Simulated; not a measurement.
Rock-salt CaTe, treated with HSE06 (plane waves, PAW).

Settings: plane-wave cutoff 460 eV, 8×8×8 k mesh, Fermi–Dirac smearing 0.01 eV, scalar-relativistic PAW data made under PBE.

A third-order Birch–Murnaghan fit to the energies gives V0 = 32.442 Å³/atom, B0 = 39.4 GPa, B′ = 4.1.

```
V (Å³/atom)  P (GPa)
-----------  -------
30.776           ___
31.298         1.519
32.395         0.056
33.205        -0.874
34.015           ___
```

**Question.** Estimate the withheld pressures from this fit; the answers are the runs' own values.

**Answer.** 
- 30.776, P (GPa): 2.309
- 34.015, P (GPa): -1.693

The formula P = (3/2) B0 (x^(7/3) − x^(5/3)) [1 + (3/4)(B′ − 4)(x^(2/3) − 1)] with x = V0/V meets the computed pressures within 0.01 GPa when these rounded values are put in.

Measured, for comparison: bulk modulus 41.8 GPa (temperature not stated, no zero-point or thermal correction; as tabulated in Roshan et al. (2021), arXiv:2110.13857); equilibrium volume per atom 31.98 Å³/atom (room temperature, no zero-point or thermal correction; as tabulated in Lucero et al. (2012), arXiv:1111.4515). Computed less measured: bulk modulus -6 % (against room or unstated temperature, where such soft solids are markedly softer), equilibrium volume per atom +1.4 %.

Spin–orbit coupling is not included.

Static lattice: no zero-point or thermal effects.
